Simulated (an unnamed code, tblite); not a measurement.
# The cluster CoF₂: spin-state energies by level

Is the doublet the ground state of the cluster CoF₂? Other spin states are computed and compared level by level.

Method: as each input shows; program: unnamed code, Gaussian basis.

Plan: quartet, relaxed (GFN1-xTB, GFN2-xTB, PBE0-D4/def2-TZVP, PBE-D4/def2-TZVP, r2SCAN-D4/def2-TZVP, B97M-V/def2-TZVP, HF/def2-TZVP, CAM-B3LYP-D4/def2-TZVP, B2PLYP/def2-TZVP, LDA/def2-TZVP, HF/STO-3G, CCSD(T)/def2-TZVPP, MP2/def2-TZVP, RPA/def2-TZVP); sextet, relaxed (GFN1-xTB, GFN2-xTB, PBE0-D4/def2-TZVP, PBE-D4/def2-TZVP, r2SCAN-D4/def2-TZVP, B97M-V/def2-TZVP, HF/def2-TZVP, CAM-B3LYP-D4/def2-TZVP, B2PLYP/def2-TZVP, LDA/def2-TZVP, HF/STO-3G, CCSD(T)/def2-TZVPP, MP2/def2-TZVP, RPA/def2-TZVP); the doublet's energies come from earlier runs.

## Step 1: The geometry

The doublet was relaxed beforehand with PBE-D4/def2-TZVP. At that level it is the lowest of the isomers that a small search found.

3 atoms, charge 0, spin multiplicity 2.

Atoms are counted from 1 here; the program's logs count them from 0.

Bond lengths: Co1–F2 1.718 Å, Co1–F3 1.718 Å. Angles: F2–Co1–F3 180.0°.

Geometry (Å):

```xyz
3
charge 0, multiplicity 2
Co    0.0000    0.0000    0.0000
F     0.2409   -0.6254    1.5821
F    -0.2409    0.6254   -1.5822
```

No spin-orbit coupling is included.

## Step 2: Relaxing the quartet

in.yaml reads:

```yaml
crystal:
  periodic: [false, false, false]
  atoms:
    - {symbol: Co, position_ang: [0.000004, 0.000045, 0.000017]}
    - {symbol: F, position_ang: [0.240903, -0.625433, 1.582143]}
    - {symbol: F, position_ang: [-0.240907, 0.625388, -1.582160]}
basis:
  gaussian: {orbitals: def2-TZVP}
magnetization: {spin_polarized: true, initial_magnetization: 3}
hamiltonian: {xc: pbe, dispersion: d4}
scf: {omitted_lower_state_checks: [starts]}
output: {orbitals: {seedname: orbitals}}
relax: {f_tol: 0.02, max_steps: 100}
```

Command:

```console
$ dft run in.yaml --threads 4 --pin off --events-out ev --progress --plain --max-ram 3916MiB
```

The log of the run (excerpt; [...] marks lines left out):

```text
Functional definition: PBE
  name "PBE"
  cite "Perdew, Burke & Ernzerhof, Phys. Rev. Lett. 77, 3865 (1996) doi:10.1103/PhysRevLett.77.3865"
  parent pbe
[...]
766 factors; their error is unknown
[...]
mean field -43053.75817162 eV, -1582.1964299216 hartree, gradient 1.4e-7 eV, S^2 3.753954; 1 other end points of the search recorded, 0 dependent functions left out
[...]
reference -43053.75820483 eV, -1582.1964311419 hartree; 24, 21 occupied and 83, 86 virtual orbitals, 766 factors
relax step   1: F+E_penalty+E_count = -43053.78677811 eV  Δ(F+E_penalty+E_count) = +0.000e0 eV  max|allowed force component| = 3.148e-1 eV/Å  Δτ_max = 0.0000 Å  (284 SCF iters, accepted)
[...]
766 factors; their error is unknown
mean field -43053.76288430 eV, -1582.1966031093 hartree, gradient 3.4e-6 eV, S^2 3.754022; 0 other end points of the search recorded, 0 dependent functions left out
[...]
reference -43053.76291722 eV, -1582.1966043191 hartree; 24, 21 occupied and 83, 86 virtual orbitals, 766 factors
Total energy: -43053.79140744 eV, -1582.1976513154 hartree
Atom 0 at     0.000002     0.000017     0.000006 Å, force    -0.000005    -0.000053    -0.000020 eV/Å
Atom 1 at     0.242785    -0.630302     1.594501 Å, force     0.000696    -0.001775     0.004567 eV/Å
Atom 2 at    -0.242787     0.630285    -1.594507 Å, force    -0.000691     0.001827    -0.004547 eV/Å
Dipole moment:     0.000002     0.000021     0.000008 e Å
Checks for a lower state left out: starts
```

Run time: 22 s. Hardware: 4 threads of Arm Neoverse V2, shared host.

Relaxation path:

| step | energy from step 1 (eV) | largest force component (eV/Å) |
| --- | --- | --- |
| 1 | 0.0000 | 0.3148 |
| 2 | -0.0031 | 0.1762 |
| 3 | -0.0046 | 0.0046 |

Close pairs (by a distance rule), those that changed most:

| bond | before (Å) | after (Å) | change (Å) |
| --- | --- | --- | --- |
| Co1–F2 | 1.718 | 1.732 | +0.013 |
| Co1–F3 | 1.718 | 1.732 | +0.013 |

## Step 3: Quartet, GFN1-xTB

Tight binding, by tblite at 300 K electronic temperature and without a spin-polarisation term:

```python
tblite.interface.Calculator('GFN1-xTB', numbers, positions, charge=0, uhf=3).singlepoint()
```

Energy -373.0351 eV.

## Step 4: Quartet, GFN2-xTB

Tight binding, by tblite at 300 K electronic temperature and without a spin-polarisation term:

```python
tblite.interface.Calculator('GFN2-xTB', numbers, positions, charge=0, uhf=3).singlepoint()
```

Energy -357.0465 eV.

## Step 5: Quartet, PBE0-D4/def2-TZVP

start.molden holds the orbitals of an earlier run on this state, given as this run's starting guess.

in.yaml reads:

```yaml
crystal:
  periodic: [false, false, false]
  atoms:
    - {symbol: Co, position_ang: [0.000002, 0.000017, 0.000006]}
    - {symbol: F, position_ang: [0.242785, -0.630302, 1.594501]}
    - {symbol: F, position_ang: [-0.242787, 0.630285, -1.594507]}
basis:
  gaussian: {orbitals: def2-TZVP, initial_orbitals: start.molden}
magnetization: {spin_polarized: true, initial_magnetization: 3}
hamiltonian: {xc: pbe0, dispersion: d4}
output: {orbitals: {seedname: orbitals}}
```

Same command.

The log of the run (excerpt; [...] marks lines left out):

```text
Functional definition: PBE0
  name "PBE0"
  cite "Adamo & Barone, J. Chem. Phys. 110, 6158 (1999) doi:10.1063/1.478522"
  cite "Perdew, Burke & Ernzerhof, Phys. Rev. Lett. 77, 3865 (1996) doi:10.1103/PhysRevLett.77.3865"
  parent pbe
[...]
847 factors; their error is unknown
[...]
mean field -43053.75398057 eV, -1582.1962759033 hartree, gradient 3.2e-6 eV, S^2 3.757301; 8 other end points of the search recorded, 0 dependent functions left out
reference -43053.75400340 eV, -1582.1962767423 hartree; 24, 21 occupied and 83, 86 virtual orbitals, 847 factors
Total energy: -43053.77775891 eV, -1582.1971497411 hartree
```

It took 15 s on 4 threads of Arm Neoverse V2, shared host.

From the report: HOMO -9.00 eV, LUMO -4.01 eV (over both spins); ⟨S²⟩ 3.757 (pure: 3.75); the next solution that the search met lies 0.235 eV higher.

## Step 6: Quartet, PBE-D4/def2-TZVP

in.yaml: that of step 5 with these lines changed.

```diff
@@ -9,3 +9,4 @@
 magnetization: {spin_polarized: true, initial_magnetization: 3}
-hamiltonian: {xc: pbe0, dispersion: d4}
+hamiltonian: {xc: pbe, dispersion: d4}
+scf: {omitted_lower_state_checks: [starts]}
 output: {orbitals: {seedname: orbitals}}
```

The command is unchanged.

The log of the run (excerpt; [...] marks lines left out):

```text
Functional definition: PBE
  name "PBE"
  cite "Perdew, Burke & Ernzerhof, Phys. Rev. Lett. 77, 3865 (1996) doi:10.1103/PhysRevLett.77.3865"
  parent pbe
[...]
766 factors; their error is unknown
[...]
mean field -43053.76288430 eV, -1582.1966031093 hartree, gradient 5.2e-6 eV, S^2 3.754022; 0 other end points of the search recorded, 0 dependent functions left out
reference -43053.76291722 eV, -1582.1966043191 hartree; 24, 21 occupied and 83, 86 virtual orbitals, 766 factors
Total energy: -43053.79140744 eV, -1582.1976513154 hartree
Checks for a lower state left out: starts
```

Wall time 4.1 s (4 threads of Arm Neoverse V2, shared host).

HOMO -6.13 eV, LUMO -5.67 eV (over both spins); ⟨S²⟩ 3.754 (pure: 3.75).

## Step 7: Quartet, r2SCAN-D4/def2-TZVP

in.yaml: that of step 6 with these lines changed.

```diff
@@ -9,3 +9,3 @@
 magnetization: {spin_polarized: true, initial_magnetization: 3}
-hamiltonian: {xc: pbe, dispersion: d4}
+hamiltonian: {xc: r2scan, dispersion: d4}
 scf: {omitted_lower_state_checks: [starts]}
```

The command is unchanged.

The log of the run (excerpt; [...] marks lines left out):

```text
Functional definition: r2SCAN
  name "r2SCAN"
  cite "Furness, Kaplan, Ning, Perdew & Sun, J. Phys. Chem. Lett. 11, 8208 (2020) doi:10.1021/acs.jpclett.0c02405"
  cite "Furness, Kaplan, Ning, Perdew & Sun, J. Phys. Chem. Lett. 11, 9248 (2020) doi:10.1021/acs.jpclett.0c03077"
  parent r2scan
[...]
766 factors; their error is unknown
[...]
mean field -43062.67342193 eV, -1582.5240593274 hartree, gradient 8.3e-6 eV, S^2 3.755557; 0 other end points of the search recorded, 0 dependent functions left out
reference -43062.67343278 eV, -1582.5240597261 hartree; 24, 21 occupied and 83, 86 virtual orbitals, 766 factors
Total energy: -43062.67977252 eV, -1582.5242927076 hartree
Checks for a lower state left out: starts
```

It took 16 s on 4 threads of Arm Neoverse V2, shared host.

Report: HOMO -6.79 eV, LUMO -5.34 eV (over both spins); ⟨S²⟩ 3.756 (pure: 3.75).

## Step 8: Quartet, B97M-V/def2-TZVP

in.yaml: that of step 7 with these lines changed.

```diff
@@ -9,3 +9,3 @@
 magnetization: {spin_polarized: true, initial_magnetization: 3}
-hamiltonian: {xc: r2scan, dispersion: d4}
+hamiltonian: {xc: {name: B97M-V}}
 scf: {omitted_lower_state_checks: [starts]}
```

Same command.

The log of the run (excerpt; [...] marks lines left out):

```text
Functional definition: B97M-V
  name "B97M-V"
  cite "Mardirossian & Head-Gordon, J. Chem. Phys. 142, 074111 (2015) doi:10.1063/1.4907719"
  cite "Becke, J. Chem. Phys. 107, 8554 (1997) doi:10.1063/1.475007"
  cite "Vydrov & Van Voorhis, J. Chem. Phys. 133, 244103 (2010) doi:10.1063/1.3521275"
  # Of w^i u^j: cxij and so on, Table III.
[...]
  gx(w, u) = cx00 + cx01*u + cx02*u^2 + (cx10 + cx11*u)*w
[...]
      + integral(e_c_pw_mod_opposite_spin*gos(b97_w_opposite, b97_u_opposite)) + vv10(b, c)
[...]
766 factors; their error is unknown
[...]
mean field -43055.07768784 eV, -1582.2449212481 hartree, gradient 2.3e-6 eV, S^2 3.757980; 0 other end points of the search recorded, 0 dependent functions left out
reference -43055.07773414 eV, -1582.2449229498 hartree; 24, 21 occupied and 83, 86 virtual orbitals, 766 factors
Total energy: -43055.07773414 eV, -1582.2449229498 hartree
Checks for a lower state left out: starts
```

Wall time 13 s (4 threads of Arm Neoverse V2, shared host).

Report: HOMO -7.22 eV, LUMO -5.16 eV (over both spins); ⟨S²⟩ 3.758 (pure: 3.75).

## Step 9: Quartet, HF/def2-TZVP

in.yaml: that of step 8 with these lines changed.

```diff
@@ -9,3 +9,3 @@
 magnetization: {spin_polarized: true, initial_magnetization: 3}
-hamiltonian: {xc: {name: B97M-V}}
+hamiltonian: {xc: hf}
 scf: {omitted_lower_state_checks: [starts]}
```

Same command.

The log of the run (excerpt; [...] marks lines left out):

```text
Functional definition: HF
  name "HF"
  cite "Fock, Z. Phys. 61, 126 (1930) doi:10.1007/BF01340294"
  parent pbe
[...]
1039 factors; their error is unknown
[...]
mean field -43006.33824687 eV, -1580.4537798296 hartree, gradient 2.2e-6 eV, S^2 3.760495; 0 other end points of the search recorded, 0 dependent functions left out
reference -43006.33824687 eV, -1580.4537798296 hartree; 24, 21 occupied and 83, 86 virtual orbitals, 1039 factors
Total energy: -43006.33824687 eV, -1580.4537798296 hartree
Checks for a lower state left out: starts
```

Run time: 2.8 s. Hardware: 4 threads of Arm Neoverse V2, shared host.

Report: HOMO -14.84 eV, LUMO 0.24 eV (over both spins); ⟨S²⟩ 3.760 (pure: 3.75).

## Step 10: Quartet, CAM-B3LYP-D4/def2-TZVP

in.yaml: that of step 9 with these lines changed.

```diff
@@ -9,3 +9,3 @@
 magnetization: {spin_polarized: true, initial_magnetization: 3}
-hamiltonian: {xc: hf}
+hamiltonian: {xc: {name: CAM-B3LYP}, dispersion: d4}
 scf: {omitted_lower_state_checks: [starts]}
```

Same command.

The log of the run (excerpt; [...] marks lines left out):

```text
Functional definition: CAM-B3LYP
  name "CAM-B3LYP"
  cite "Yanai, Tew & Handy, Chem. Phys. Lett. 393, 51 (2004) doi:10.1016/j.cplett.2004.06.011"
  cite "Iikura, Tsuneda, Yanai & Hirao, J. Chem. Phys. 115, 3540 (2001) doi:10.1063/1.1383587"
  cite "Becke, Phys. Rev. A 38, 3098 (1988) doi:10.1103/PhysRevA.38.3098"
  cite "Lee, Yang & Parr, Phys. Rev. B 37, 785 (1988) doi:10.1103/PhysRevB.37.785"
[...]
832 factors; their error is unknown
129 factors; integrals over basis functions are off by at most 1.7e-4 eV
[...]
mean field -43066.41477835 eV, -1582.6615516401 hartree, gradient 3.2e-6 eV, S^2 3.756386; 0 other end points of the search recorded, 0 dependent functions left out
reference -43066.41486568 eV, -1582.6615548495 hartree; 24, 21 occupied and 83, 86 virtual orbitals, 832 factors
Total energy: -43066.43903121 eV, -1582.6624429162 hartree
Checks for a lower state left out: starts
```

It took 7.5 s on 4 threads of Arm Neoverse V2, shared host.

From the report: HOMO -10.68 eV, LUMO -3.11 eV (over both spins); ⟨S²⟩ 3.756 (pure: 3.75).

## Step 11: Quartet, B2PLYP/def2-TZVP

in.yaml: that of step 10 with these lines changed.

```diff
@@ -9,4 +9,3 @@
 magnetization: {spin_polarized: true, initial_magnetization: 3}
-hamiltonian: {xc: {name: CAM-B3LYP}, dispersion: d4}
+hamiltonian: {xc: {name: B2PLYP}}
 scf: {omitted_lower_state_checks: [starts]}
-output: {orbitals: {seedname: orbitals}}
```

Same command.

The log of the run (excerpt; [...] marks lines left out):

```text
Functional definition: B2PLYP
  name "B2PLYP"
  cite "Grimme, J. Chem. Phys. 124, 034108 (2006) doi:10.1063/1.2148954"
  cite "Becke, Phys. Rev. A 38, 3098 (1988) doi:10.1103/PhysRevA.38.3098"
  cite "Lee, Yang & Parr, Phys. Rev. B 37, 785 (1988) doi:10.1103/PhysRevB.37.785"
[...]
853 factors; integrals over basis functions are off by at most 8.9e-4 eV
[...]
mean field -43047.84813798 eV, -1581.9792401913 hartree, gradient 3.2e-9 eV, S^2 3.759329; 0 other end points of the search recorded, 0 dependent functions left out
7 core orbitals not correlated: weight in the atoms' cores, before any rotation towards them, 1.000 or more for the frozen orbitals, at most 0.000 for the correlated occupied ones
reference -43047.84824815 eV, -1581.9792442399 hartree; 17, 14 occupied and 83, 86 virtual orbitals, 853 factors
second order -32.20097767 eV of doubles, -0.00000000 eV of singles
Total energy: -43056.54251212 eV, -1582.2987525477 hartree
Checks for a lower state left out: starts
```

Wall time 25 s (4 threads of Arm Neoverse V2, shared host).

From the report: ⟨S²⟩ 3.759 (pure: 3.75).

## Step 12: Quartet, LDA/def2-TZVP

in.yaml: that of step 11 with these lines changed.

```diff
@@ -9,3 +9,4 @@
 magnetization: {spin_polarized: true, initial_magnetization: 3}
-hamiltonian: {xc: {name: B2PLYP}}
+hamiltonian: {xc: lda}
 scf: {omitted_lower_state_checks: [starts]}
+output: {orbitals: {seedname: orbitals}}
```

Same command.

The log of the run (excerpt; [...] marks lines left out):

```text
Functional definition: SPW92
  name "SPW92"
  cite "Dirac, Proc. Camb. Phil. Soc. 26, 376 (1930) doi:10.1017/S0305004100016108"
  cite "Slater, Phys. Rev. 81, 385 (1951) doi:10.1103/PhysRev.81.385"
  cite "Perdew & Wang, Phys. Rev. B 45, 13244 (1992) doi:10.1103/PhysRevB.45.13244"
[...]
766 factors; their error is unknown
[...]
mean field -42961.11635033 eV, -1578.7919057840 hartree, gradient 3.6e-6 eV, S^2 3.754058; 0 other end points of the search recorded, 0 dependent functions left out
reference -42961.11638044 eV, -1578.7919068906 hartree; 24, 21 occupied and 83, 86 virtual orbitals, 766 factors
Total energy: -42961.11638044 eV, -1578.7919068906 hartree
Checks for a lower state left out: starts
```

Run time: 2.2 s. Hardware: 4 threads of Arm Neoverse V2, shared host.

From the report: HOMO -6.03 eV, LUMO -6.10 eV (over both spins; with the spin held, an empty level of the minority spin lies below the top filled one); ⟨S²⟩ 3.754 (pure: 3.75).

(Part 1 of 3 ends here.)
